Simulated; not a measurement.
# AlO+ (triplet): trial inputs and their diagnosis

2 inputs are run for AlO+ (triplet) as typed; the log has to tell whether the result can be used and what must change.

Method: the settings change from run to run; program: unnamed code, Gaussian basis.

16 further runs of the same task are left out: 4 for a known fault of the program, 5 that didn't finish, 7 set aside as unsound or not needed.

## 1. What is computed

The geometry is a PBE0/def2-TZVP stationary point (not a proven minimum) of the parent state, kept for this charge and spin.

2 atoms, charge 1, spin multiplicity 3.

Atoms are counted from 1 here; the program's logs count them from 0.

Bond lengths: Al1–O2 1.620 Å.

## 2. Try 1

in.yaml

```yaml
crystal:
  periodic: [false, false, false]
  atoms:
    - {symbol: Al, position_ang: [0.000000, 0.000000, 0.000000]}
    - {symbol: O, position_ang: [0.000000, 0.000000, 1.620001]}
basis:
  gaussian: {orbitals: 6-31G}
total_charge: 1
magnetization: {spin_polarized: false, initial_magnetization: 2}
correlation: {method: fic_mrcisd_q_relaxed, electrons: outside_noble_gas, active_space: {window: {electrons: 2, orbitals: 3}, states: [{multiplicity: 3, weights: [0.5, 0.5, 1, 0.5]}], root: 3}}
```

On the command line:

```
dft run in.yaml --threads 1 --pin off --events-out ev --progress --plain --max-ram 2393MiB
```

Log:

```text
Functional definition: HF
  name "HF"
  cite "Fock, Z. Phys. 61, 126 (1930) doi:10.1007/BF01340294"
  parent pbe
  exchange = exact_x
  correlation = 0
390 factors; integrals over basis functions are off by at most 9.7e-8 eV
mean field evaluation 1: about -8603.4456 eV, gradient 4.6e1 eV
mean field evaluation 2: about -8603.5501 eV, gradient 4.5e1 eV
mean field evaluation 4: about -8608.6779 eV, gradient 7.6e0 eV
mean field evaluation 8: about -8609.1062 eV, gradient 1.2e0 eV
mean field evaluation 16: about -8609.1157 eV, gradient 1.8e-6 eV
mean field evaluation 32: about -8609.1157 eV, gradient 2.3e-4 eV
mean field evaluation 64: about -8604.3713 eV, gradient 1.7e1 eV
mean field -8609.11570859 eV, -316.3791668224 hartree, gradient 1.8e-6 eV, S^2 2.000000; 8 other end points of the search recorded, 0 dependent functions left out
reference -8609.11570859 eV, -316.3791668224 hartree; 11, 9 occupied and 11, 13 virtual orbitals, 390 factors
Error: 4 states are sought, and the space of determinants holds 3 states of this symmetry and spin
```

Run time: 0.42 s. Hardware: 1 thread of Intel Xeon Platinum 8259CL at 2.50GHz, shared host.

Diagnosis: The run stopped with an error. It says: «4 states are sought, and the space of determinants holds 3 states of this symmetry and spin». Cure: ask for fewer states or enlarge the space.

## 3. Try 2

in.yaml

```yaml
crystal:
  periodic: [false, false, false]
  atoms:
    - {symbol: Al, position_ang: [0.000000, 0.000000, 0.000000]}
    - {symbol: O, position_ang: [0.000000, 0.000000, 1.620001]}
basis:
  gaussian: {orbitals: cc-pVTZ}
total_charge: 1
magnetization: {spin_polarized: false, initial_magnetization: 2}
correlation: {method: sc_nevpt2, electrons: outside_noble_gas, active_space: {window: {electrons: 4, orbitals: 4}, places: [1, 2]}}
```

Launched as before.

Log:

```text
Error: invalid value for `correlation.active_space`: name one of window, places and ras
```

It took 0.03 s on 1 thread of Intel Xeon Platinum 8259CL at 2.50GHz, shared host.

Diagnosis: The run was refused. The active space is defined twice. To mend it, keep one definition.

## 4. How the runs ended

| try | level | ended | cause | time |
| --- | --- | --- | --- | --- |
| 1 | MRCISD+Q(relaxed)(2,3)/6-31G | stopped by an error | 4 states are sought, and the space of determinants holds 3 states of this symmetry and spin | 0.42 s |
| 2 | NEVPT2(4,4)/cc-pVTZ | refused | the active space is defined twice | 0.03 s |

1 stopped by an error, 1 refused.
